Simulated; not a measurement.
# PNH2 (triplet): SPW92, PBE, r2SCAN, PBE0, B3LYP, r2SCANh over vertical spin and charge gaps and displaced geometries, cc-pVDZ, part 2 of 3

Gaussian basis; cc-pVDZ, all electrons in the functionals. The steps go on from the part before.

## (16) r2SCAN, displaced geometry v1

Input file in.yaml:

```yaml
crystal:
  periodic: [false, false, false]
  atoms:
    - {symbol: N, position_ang: [0.000732, 0.010135, 1.094188]}
    - {symbol: P, position_ang: [-0.000101, -0.006008, -0.598827]}
    - {symbol: H, position_ang: [0.047863, 0.900535, 1.583393]}
    - {symbol: H, position_ang: [-0.054914, -0.856745, 1.613195]}
basis:
  gaussian: {orbitals: cc-pVDZ}
magnetization: {spin_polarized: true, initial_magnetization: 2}
hamiltonian: {xc: {name: r2SCAN}}
output: {forces: true}
```

Launch:

```sh
dft run in.yaml --threads 1 --pin off --events-out ev --progress --plain --max-ram 2393MiB
```

Standard output:

```text
Functional definition: r2SCAN
  name "r2SCAN"
  cite "Furness, Kaplan, Ning, Perdew & Sun, J. Phys. Chem. Lett. 11, 8208 (2020) doi:10.1021/acs.jpclett.0c02405"
  cite "Furness, Kaplan, Ning, Perdew & Sun, J. Phys. Chem. Lett. 11, 9248 (2020) doi:10.1021/acs.jpclett.0c03077"
  parent r2scan
  parameter k0 = 0.174
  parameter k1 = 0.065
  parameter a1 = 4.9479
  exchange = r2scan_x(k0 = k0, k1 = k1, a1 = a1)
  correlation = r2scan_c
414 factors; integrals over basis functions are off by at most 1.4e-3 eV
mean field evaluation 1: about -10803.1219 eV, gradient 3.6e1 eV
mean field evaluation 2: about -10787.2995 eV, gradient 6.4e1 eV
mean field evaluation 4: about -10808.1308 eV, gradient 1.6e0 eV
mean field evaluation 8: about -10808.1501 eV, gradient 9.8e-2 eV
mean field -10808.15021640 eV, -397.1921944255 hartree, gradient 5.6e-5 eV, S^2 2.009119; 0 other end points of the search recorded, 0 dependent functions left out
the calculation of the forces begins
reference -10808.15022407 eV, -397.1921947073 hartree; 13, 11 occupied and 29, 31 virtual orbitals, 414 factors
Total energy: -10808.15022407 eV, -397.1921947073 hartree
Atom 0 at     0.000732     0.010135     1.094188 Å, force     0.021711     0.226475    -0.068591 eV/Å
Atom 1 at    -0.000101    -0.006008    -0.598827 Å, force    -0.001861    -0.026800    -0.653142 eV/Å
Atom 2 at     0.047863     0.900535     1.583393 Å, force    -0.023276    -0.338567     0.322627 eV/Å
Atom 3 at    -0.054914    -0.856745     1.613195 Å, force     0.003425     0.138892     0.399107 eV/Å
Dipole moment:    -0.002804     0.006680     0.460559 e Å
```

It took 1 s on 1 thread of Intel Xeon 6975P-C, shared host.

From the report: ⟨S²⟩ of the determinant 2.009 (pure triplet: 2.00).

From charge 0, triplet: +1.2 kJ/mol.

## (17) r2SCAN, displaced geometry v2

Input file in.yaml:

```yaml
crystal:
  periodic: [false, false, false]
  atoms:
    - {symbol: N, position_ang: [0.110666, -0.003302, 1.076992]}
    - {symbol: P, position_ang: [-0.054208, 0.005072, -0.593276]}
    - {symbol: H, position_ang: [0.022413, 0.819881, 1.623377]}
    - {symbol: H, position_ang: [0.105521, -0.929854, 1.641591]}
basis:
  gaussian: {orbitals: cc-pVDZ}
magnetization: {spin_polarized: true, initial_magnetization: 2}
hamiltonian: {xc: {name: r2SCAN}}
```

The command is unchanged.

Standard output, shortened:

```text
Functional definition: r2SCAN
  name "r2SCAN"
  cite "Furness, Kaplan, Ning, Perdew & Sun, J. Phys. Chem. Lett. 11, 8208 (2020) doi:10.1021/acs.jpclett.0c02405"
  cite "Furness, Kaplan, Ning, Perdew & Sun, J. Phys. Chem. Lett. 11, 9248 (2020) doi:10.1021/acs.jpclett.0c03077"
  parent r2scan
[...]
415 factors; integrals over basis functions are off by at most 1.4e-3 eV
[...]
mean field -10808.05938407 eV, -397.1888563986 hartree, gradient 6.2e-5 eV, S^2 2.009108; 0 other end points of the search recorded, 0 dependent functions left out
reference -10808.05939177 eV, -397.1888566819 hartree; 13, 11 occupied and 29, 31 virtual orbitals, 415 factors
Total energy: -10808.05939177 eV, -397.1888566819 hartree
```

It took 0.93 s on 1 thread of Intel Xeon 6975P-C, shared host.

From the report: ⟨S²⟩ of the determinant 2.009 (pure triplet: 2.00).

From charge 0, triplet: +10.0 kJ/mol.

## (18) PBE0, charge 0, triplet

Input file in.yaml:

```yaml
crystal:
  periodic: [false, false, false]
  atoms:
    - {symbol: N, position_ang: [0.000000, 0.000000, 1.085170]}
    - {symbol: P, position_ang: [0.000000, 0.000000, -0.596692]}
    - {symbol: H, position_ang: [0.000000, 0.847233, 1.628141]}
    - {symbol: H, position_ang: [0.000000, -0.847233, 1.628141]}
basis:
  gaussian: {orbitals: cc-pVDZ}
magnetization: {spin_polarized: true, initial_magnetization: 2}
hamiltonian: {xc: {name: PBE0}}
output: {forces: true, orbitals: {seedname: orbitals}}
```

Same command.

Standard output:

```text
Functional definition: PBE0
  name "PBE0"
  cite "Adamo & Barone, J. Chem. Phys. 110, 6158 (1999) doi:10.1063/1.478522"
  cite "Perdew, Burke & Ernzerhof, Phys. Rev. Lett. 77, 3865 (1996) doi:10.1103/PhysRevLett.77.3865"
  parent pbe
  parameter a = 0.25
  parameter kappa = 0.804
  parameter beta = 0.06672455060314922
  exchange = (1 - a)*pbe_x(kappa = kappa, mu = beta*pi^2/3) + a*exact_x
  correlation = pbe_c(beta = beta)
414 factors; integrals over basis functions are off by at most 1.4e-3 eV
mean field evaluation 1: about -10800.6065 eV, gradient 3.1e1 eV
mean field evaluation 2: about -10794.3498 eV, gradient 4.7e1 eV
mean field evaluation 4: about -10804.3590 eV, gradient 7.4e-1 eV
mean field evaluation 8: about -10804.4654 eV, gradient 4.7e-2 eV
mean field evaluation 16: about -10804.4654 eV, gradient 2.6e-5 eV
mean field -10804.46540515 eV, -397.0567801095 hartree, gradient 2.7e-5 eV, S^2 2.006703; 0 other end points of the search recorded, 0 dependent functions left out
the calculation of the forces begins
reference -10804.46542512 eV, -397.0567808435 hartree; 13, 11 occupied and 29, 31 virtual orbitals, 414 factors
Total energy: -10804.46542512 eV, -397.0567808435 hartree
Atom 0 at     0.000000     0.000000     1.085170 Å, force     0.000000     0.000000     0.320884 eV/Å
Atom 1 at     0.000000     0.000000    -0.596692 Å, force    -0.000000    -0.000000    -0.744618 eV/Å
Atom 2 at     0.000000     0.847233     1.628141 Å, force     0.000000     0.278782     0.211867 eV/Å
Atom 3 at     0.000000    -0.847233     1.628141 Å, force    -0.000000    -0.278782     0.211867 eV/Å
Dipole moment:    -0.000000     0.000000     0.451719 e Å
```

Wall time 0.72 s (1 thread of Intel Xeon 6975P-C, shared host).

From the report: ⟨S²⟩ of the determinant 2.007 (pure triplet: 2.00).

## (19) PBE0, charge 0, singlet

in.yaml, as its differences from that of step 18:

```diff
@@ -9,3 +9,3 @@
   gaussian: {orbitals: cc-pVDZ}
-magnetization: {spin_polarized: true, initial_magnetization: 2}
+magnetization: {spin_polarized: true, initial_magnetization: 0}
 hamiltonian: {xc: {name: PBE0}}
```

Same command.

Standard output:

```text
Functional definition: PBE0
  name "PBE0"
  cite "Adamo & Barone, J. Chem. Phys. 110, 6158 (1999) doi:10.1063/1.478522"
  cite "Perdew, Burke & Ernzerhof, Phys. Rev. Lett. 77, 3865 (1996) doi:10.1103/PhysRevLett.77.3865"
  parent pbe
  parameter a = 0.25
  parameter kappa = 0.804
  parameter beta = 0.06672455060314922
  exchange = (1 - a)*pbe_x(kappa = kappa, mu = beta*pi^2/3) + a*exact_x
  correlation = pbe_c(beta = beta)
414 factors; integrals over basis functions are off by at most 1.4e-3 eV
mean field evaluation 1: about -10800.7386 eV, gradient 2.9e1 eV
mean field evaluation 2: about -10788.5146 eV, gradient 5.6e1 eV
mean field evaluation 4: about -10804.1545 eV, gradient 1.1e0 eV
mean field evaluation 8: about -10804.2652 eV, gradient 1.3e-2 eV
mean field evaluation 16: about -10804.3367 eV, gradient 6.2e-1 eV
mean field evaluation 32: about -10804.1614 eV, gradient 3.4e-2 eV
mean field -10804.46230564 eV, -397.0566662048 hartree, gradient 1.6e-5 eV, S^2 0.674028; 6 other end points of the search recorded, 0 dependent functions left out
the calculation of the forces begins
reference -10804.46232418 eV, -397.0566668860 hartree; 12, 12 occupied and 30, 30 virtual orbitals, 414 factors
Total energy: -10804.46232418 eV, -397.0566668860 hartree
Atom 0 at     0.000000     0.000000     1.085170 Å, force     0.000000     0.000000    -0.899515 eV/Å
Atom 1 at     0.000000     0.000000    -0.596692 Å, force    -0.000000    -0.000000     0.283420 eV/Å
Atom 2 at     0.000000     0.847233     1.628141 Å, force    -0.000000     0.359239     0.308047 eV/Å
Atom 3 at     0.000000    -0.847233     1.628141 Å, force     0.000000    -0.359239     0.308047 eV/Å
Dipole moment:    -0.000000     0.000000     0.502675 e Å
```

Wall time 1.6 s (1 thread of Intel Xeon 6975P-C, shared host).

From the report: ⟨S²⟩ of the determinant 0.674 (pure singlet: 0.00). The determinant is far from a pure spin state, so its energy mixes those of several spin states (harmless only where they are near-degenerate, as at dissociation).

From charge 0, triplet: +0.3 kJ/mol.

## (20) PBE0, charge 0, quintet

in.yaml, as its differences from that of step 19:

```diff
@@ -9,3 +9,3 @@
   gaussian: {orbitals: cc-pVDZ}
-magnetization: {spin_polarized: true, initial_magnetization: 0}
+magnetization: {spin_polarized: true, initial_magnetization: 4}
 hamiltonian: {xc: {name: PBE0}}
```

Launched as before.

Standard output:

```text
Functional definition: PBE0
  name "PBE0"
  cite "Adamo & Barone, J. Chem. Phys. 110, 6158 (1999) doi:10.1063/1.478522"
  cite "Perdew, Burke & Ernzerhof, Phys. Rev. Lett. 77, 3865 (1996) doi:10.1103/PhysRevLett.77.3865"
  parent pbe
  parameter a = 0.25
  parameter kappa = 0.804
  parameter beta = 0.06672455060314922
  exchange = (1 - a)*pbe_x(kappa = kappa, mu = beta*pi^2/3) + a*exact_x
  correlation = pbe_c(beta = beta)
414 factors; integrals over basis functions are off by at most 1.4e-3 eV
mean field evaluation 1: about -10796.5032 eV, gradient 1.5e1 eV
mean field evaluation 2: about -10796.6879 eV, gradient 1.4e1 eV
mean field evaluation 4: about -10797.5366 eV, gradient 5.0e-1 eV
mean field evaluation 8: about -10797.6894 eV, gradient 4.7e-2 eV
mean field evaluation 16: about -10797.6895 eV, gradient 5.5e-5 eV
mean field -10797.68945612 eV, -396.8077685755 hartree, gradient 5.5e-5 eV, S^2 6.004042; 1 other end points of the search recorded, 0 dependent functions left out
the calculation of the forces begins
reference -10797.68948155 eV, -396.8077695100 hartree; 14, 10 occupied and 28, 32 virtual orbitals, 414 factors
Total energy: -10797.68948155 eV, -396.8077695100 hartree
Atom 0 at     0.000000     0.000000     1.085170 Å, force     0.000000    -0.000000     4.720531 eV/Å
Atom 1 at     0.000000     0.000000    -0.596692 Å, force    -0.000000     0.000000    -8.686177 eV/Å
Atom 2 at     0.000000     0.847233     1.628141 Å, force     0.000000     2.745788     1.982823 eV/Å
Atom 3 at     0.000000    -0.847233     1.628141 Å, force    -0.000000    -2.745788     1.982823 eV/Å
Dipole moment:    -0.000000     0.000000     0.375297 e Å
```

It took 0.9 s on 1 thread of Intel Xeon 6975P-C, shared host.

From the report: ⟨S²⟩ of the determinant 6.004 (pure quintet: 6.00).

From charge 0, triplet: +653.8 kJ/mol.

## (21) PBE0, charge 1, doublet

in.yaml, as its differences from that of step 20:

```diff
@@ -9,3 +9,4 @@
   gaussian: {orbitals: cc-pVDZ}
-magnetization: {spin_polarized: true, initial_magnetization: 4}
+total_charge: 1
+magnetization: {spin_polarized: true, initial_magnetization: 1}
 hamiltonian: {xc: {name: PBE0}}
```

Same command.

Standard output:

```text
Functional definition: PBE0
  name "PBE0"
  cite "Adamo & Barone, J. Chem. Phys. 110, 6158 (1999) doi:10.1063/1.478522"
  cite "Perdew, Burke & Ernzerhof, Phys. Rev. Lett. 77, 3865 (1996) doi:10.1103/PhysRevLett.77.3865"
  parent pbe
  parameter a = 0.25
  parameter kappa = 0.804
  parameter beta = 0.06672455060314922
  exchange = (1 - a)*pbe_x(kappa = kappa, mu = beta*pi^2/3) + a*exact_x
  correlation = pbe_c(beta = beta)
414 factors; integrals over basis functions are off by at most 1.4e-3 eV
mean field evaluation 1: about -10782.3871 eV, gradient 5.8e1 eV
mean field evaluation 2: about -10730.5488 eV, gradient 1.0e2 eV
mean field evaluation 4: about -10796.6719 eV, gradient 4.7e0 eV
mean field evaluation 8: about -10796.9114 eV, gradient 1.5e-1 eV
mean field evaluation 16: about -10796.9125 eV, gradient 5.3e-4 eV
mean field -10796.91247767 eV, -396.7792151444 hartree, gradient 7.8e-5 eV, S^2 0.766479; 1 other end points of the search recorded, 0 dependent functions left out
the calculation of the forces begins
reference -10796.91249579 eV, -396.7792158100 hartree; 12, 11 occupied and 30, 31 virtual orbitals, 414 factors
Total energy: -10796.91249579 eV, -396.7792158100 hartree
Atom 0 at     0.000000     0.000000     1.085170 Å, force     0.000000     0.000000    -3.492710 eV/Å
Atom 1 at     0.000000     0.000000    -0.596692 Å, force     0.000000    -0.000000     2.469587 eV/Å
Atom 2 at     0.000000     0.847233     1.628141 Å, force    -0.000000     0.855760     0.511562 eV/Å
Atom 3 at     0.000000    -0.847233     1.628141 Å, force    -0.000000    -0.855760     0.511562 eV/Å
Dipole moment:    -0.000000     0.000000     0.257554 e Å
```

It took 0.75 s on 1 thread of Intel Xeon 6975P-C, shared host.

From the report: ⟨S²⟩ of the determinant 0.766 (pure doublet: 0.75).

From charge 0, triplet: +728.7 kJ/mol.

Orbitals, density, ELF and potential are computed afterwards from the orbital file.

Frontier orbitals at PBE0/cc-pVDZ (alpha spin), with the share of their density that lies nearest to each atom:

```tsv
orbital	energy (eV)	lies on
HOMO-1	-16.63	N1 60 %; P2 28 %; H3, H4 about 6 % each
HOMO	-14.20	P2 88 %
LUMO	-10.23	P2 70 %; N1 24 %
```

ELF in a plane through or near 4 of the atoms.

Ten even steps from '0' (0.00) to '9' (1.00):
```
0000000000000000000000000000
0000000000000000000000000000
0000000000000000000000000000
0000000111000000000000000000
0000124664200002331000000000
0000357886300026886200000000
0002689998510279999710000000
0014799997532489999720000000
0014799422356679997300000000
0015798376268445863100000000
0015798376258424763000000000
0014799322356679997300000000
0014799998532489999720000000
0002689998510279999710000000
0000357886300026887200000000
0000125664200002441000000000
0000000111000000000000000000
0000000000000000000000000000
0000000000000000000000000000
0000000000000000000000000000
```
The map spans 8.3 Å across and 6.9 Å up, centred on the molecule. Atoms in the plane (x, y in Å): N1 (0.1, 0.0), P2 (-1.5, 0.0), H3 (0.7, 0.8), H4 (0.7, -0.8).

On the surface of density 0.002 e/bohr³ the electrostatic potential runs from 5.77 V near P2 to 7.52 V near H4.

The spin density lies nearest to P2 84 %; N1 10 % (beta excess).

## (22) PBE0, charge 1, quartet

in.yaml, as its differences from that of step 21:

```diff
@@ -10,4 +10,4 @@
 total_charge: 1
-magnetization: {spin_polarized: true, initial_magnetization: 1}
+magnetization: {spin_polarized: true, initial_magnetization: 3}
 hamiltonian: {xc: {name: PBE0}}
-output: {forces: true, orbitals: {seedname: orbitals}}
+output: {orbitals: {seedname: orbitals}}
```

The command is unchanged.

Standard output, shortened:

```text
Functional definition: PBE0
  name "PBE0"
  cite "Adamo & Barone, J. Chem. Phys. 110, 6158 (1999) doi:10.1063/1.478522"
  cite "Perdew, Burke & Ernzerhof, Phys. Rev. Lett. 77, 3865 (1996) doi:10.1103/PhysRevLett.77.3865"
  parent pbe
[...]
414 factors; integrals over basis functions are off by at most 1.4e-3 eV
[...]
mean field -10793.60841269 eV, -396.6577929959 hartree, gradient 1.9e-5 eV, S^2 3.764355; 3 other end points of the search recorded, 0 dependent functions left out
reference -10793.60843237 eV, -396.6577937191 hartree; 13, 10 occupied and 29, 32 virtual orbitals, 414 factors
Total energy: -10793.60843237 eV, -396.6577937191 hartree
```

Run time: 1.2 s. Hardware: 1 thread of Intel Xeon 6975P-C, shared host.

From the report: ⟨S²⟩ of the determinant 3.764 (pure quartet: 3.75).

From charge 0, triplet: +1047.5 kJ/mol.

## (23) PBE0, displaced geometry v1

Input file in.yaml:

```yaml
crystal:
  periodic: [false, false, false]
  atoms:
    - {symbol: N, position_ang: [0.000732, 0.010135, 1.094188]}
    - {symbol: P, position_ang: [-0.000101, -0.006008, -0.598827]}
    - {symbol: H, position_ang: [0.047863, 0.900535, 1.583393]}
    - {symbol: H, position_ang: [-0.054914, -0.856745, 1.613195]}
basis:
  gaussian: {orbitals: cc-pVDZ}
magnetization: {spin_polarized: true, initial_magnetization: 2}
hamiltonian: {xc: {name: PBE0}}
output: {forces: true, orbitals: {seedname: orbitals}}
```

Same command.

Standard output:

```text
Functional definition: PBE0
  name "PBE0"
  cite "Adamo & Barone, J. Chem. Phys. 110, 6158 (1999) doi:10.1063/1.478522"
  cite "Perdew, Burke & Ernzerhof, Phys. Rev. Lett. 77, 3865 (1996) doi:10.1103/PhysRevLett.77.3865"
  parent pbe
  parameter a = 0.25
  parameter kappa = 0.804
  parameter beta = 0.06672455060314922
  exchange = (1 - a)*pbe_x(kappa = kappa, mu = beta*pi^2/3) + a*exact_x
  correlation = pbe_c(beta = beta)
414 factors; integrals over basis functions are off by at most 1.4e-3 eV
mean field evaluation 1: about -10800.6381 eV, gradient 3.1e1 eV
mean field evaluation 2: about -10794.2069 eV, gradient 4.7e1 eV
mean field evaluation 4: about -10804.3470 eV, gradient 7.3e-1 eV
mean field evaluation 8: about -10804.4514 eV, gradient 4.7e-2 eV
mean field evaluation 16: about -10804.4514 eV, gradient 6.0e-5 eV
mean field -10804.45140405 eV, -397.0562655786 hartree, gradient 1.6e-5 eV, S^2 2.006686; 0 other end points of the search recorded, 0 dependent functions left out
the calculation of the forces begins
reference -10804.45142397 eV, -397.0562663105 hartree; 13, 11 occupied and 29, 31 virtual orbitals, 414 factors
Total energy: -10804.45142397 eV, -397.0562663105 hartree
Atom 0 at     0.000732     0.010135     1.094188 Å, force     0.021019     0.227742    -0.113896 eV/Å
Atom 1 at    -0.000101    -0.006008    -0.598827 Å, force    -0.001834    -0.025113    -0.501111 eV/Å
Atom 2 at     0.047863     0.900535     1.583393 Å, force    -0.026327    -0.397940     0.269881 eV/Å
Atom 3 at    -0.054914    -0.856745     1.613195 Å, force     0.007142     0.195311     0.345126 eV/Å
Dipole moment:    -0.002855     0.006456     0.437999 e Å
```

Run time: 0.69 s. Hardware: 1 thread of Intel Xeon 6975P-C, shared host.

From the report: ⟨S²⟩ of the determinant 2.007 (pure triplet: 2.00).

From charge 0, triplet: +1.4 kJ/mol.

## (24) PBE0, displaced geometry v2

Input file in.yaml:

```yaml
crystal:
  periodic: [false, false, false]
  atoms:
    - {symbol: N, position_ang: [0.110666, -0.003302, 1.076992]}
    - {symbol: P, position_ang: [-0.054208, 0.005072, -0.593276]}
    - {symbol: H, position_ang: [0.022413, 0.819881, 1.623377]}
    - {symbol: H, position_ang: [0.105521, -0.929854, 1.641591]}
basis:
  gaussian: {orbitals: cc-pVDZ}
magnetization: {spin_polarized: true, initial_magnetization: 2}
hamiltonian: {xc: {name: PBE0}}
output: {orbitals: {seedname: orbitals}}
```

The command is unchanged.

Standard output, shortened:

```text
Functional definition: PBE0
  name "PBE0"
  cite "Adamo & Barone, J. Chem. Phys. 110, 6158 (1999) doi:10.1063/1.478522"
  cite "Perdew, Burke & Ernzerhof, Phys. Rev. Lett. 77, 3865 (1996) doi:10.1103/PhysRevLett.77.3865"
  parent pbe
[...]
415 factors; integrals over basis functions are off by at most 1.4e-3 eV
[...]
mean field -10804.35636945 eV, -397.0527731215 hartree, gradient 2.0e-5 eV, S^2 2.006675; 0 other end points of the search recorded, 0 dependent functions left out
reference -10804.35638987 eV, -397.0527738719 hartree; 13, 11 occupied and 29, 31 virtual orbitals, 415 factors
Total energy: -10804.35638987 eV, -397.0527738719 hartree
```

Run time: 0.66 s. Hardware: 1 thread of Intel Xeon 6975P-C, shared host.

From the report: ⟨S²⟩ of the determinant 2.007 (pure triplet: 2.00).

From charge 0, triplet: +10.5 kJ/mol.

## (25) B3LYP, charge 0, triplet

Input file in.yaml:

```yaml
crystal:
  periodic: [false, false, false]
  atoms:
    - {symbol: N, position_ang: [0.000000, 0.000000, 1.085170]}
    - {symbol: P, position_ang: [0.000000, 0.000000, -0.596692]}
    - {symbol: H, position_ang: [0.000000, 0.847233, 1.628141]}
    - {symbol: H, position_ang: [0.000000, -0.847233, 1.628141]}
basis:
  gaussian: {orbitals: cc-pVDZ}
magnetization: {spin_polarized: true, initial_magnetization: 2}
hamiltonian: {xc: {name: B3LYP}}
```

The command is unchanged.

Standard output, shortened:

```text
Functional definition: B3LYP
  name "B3LYP"
  cite "Stephens, Devlin, Chabalowski & Frisch, J. Phys. Chem. 98, 11623 (1994) doi:10.1021/j100096a001"
  cite "Becke, Phys. Rev. A 38, 3098 (1988) doi:10.1103/PhysRevA.38.3098"
  cite "Lee, Yang & Parr, Phys. Rev. B 37, 785 (1988) doi:10.1103/PhysRevB.37.785"
  cite "Vosko, Wilk & Nusair, Can. J. Phys. 58, 1200 (1980) doi:10.1139/p80-159"
[...]
414 factors; integrals over basis functions are off by at most 1.4e-3 eV
[...]
mean field -10810.16866146 eV, -397.2663709132 hartree, gradient 1.9e-5 eV, S^2 2.004905; 0 other end points of the search recorded, 0 dependent functions left out
reference -10810.16885137 eV, -397.2663778923 hartree; 13, 11 occupied and 29, 31 virtual orbitals, 414 factors
Total energy: -10810.16885137 eV, -397.2663778923 hartree
```

It took 0.63 s on 1 thread of Intel Xeon 6975P-C, shared host.

From the report: ⟨S²⟩ of the determinant 2.005 (pure triplet: 2.00).

## (26) B3LYP, charge 0, singlet

in.yaml, as its differences from that of step 25:

```diff
@@ -9,3 +9,3 @@
   gaussian: {orbitals: cc-pVDZ}
-magnetization: {spin_polarized: true, initial_magnetization: 2}
+magnetization: {spin_polarized: true, initial_magnetization: 0}
 hamiltonian: {xc: {name: B3LYP}}
```

The command is unchanged.

Standard output, shortened:

```text
Functional definition: B3LYP
  name "B3LYP"
  cite "Stephens, Devlin, Chabalowski & Frisch, J. Phys. Chem. 98, 11623 (1994) doi:10.1021/j100096a001"
  cite "Becke, Phys. Rev. A 38, 3098 (1988) doi:10.1103/PhysRevA.38.3098"
  cite "Lee, Yang & Parr, Phys. Rev. B 37, 785 (1988) doi:10.1103/PhysRevB.37.785"
  cite "Vosko, Wilk & Nusair, Can. J. Phys. 58, 1200 (1980) doi:10.1139/p80-159"
[...]
414 factors; integrals over basis functions are off by at most 1.4e-3 eV
[...]
mean field -10810.24815314 eV, -397.2692921787 hartree, gradient 8.8e-6 eV, S^2 0.610567; 5 other end points of the search recorded, 0 dependent functions left out
reference -10810.24833561 eV, -397.2692988841 hartree; 12, 12 occupied and 30, 30 virtual orbitals, 414 factors
Total energy: -10810.24833561 eV, -397.2692988841 hartree
```

Run time: 1.4 s. Hardware: 1 thread of Intel Xeon 6975P-C, shared host.

From the report: ⟨S²⟩ of the determinant 0.611 (pure singlet: 0.00). The determinant is far from a pure spin state, so its energy mixes those of several spin states (harmless only where they are near-degenerate, as at dissociation).

From charge 0, triplet: -7.7 kJ/mol.

[end of part 2 of 3]
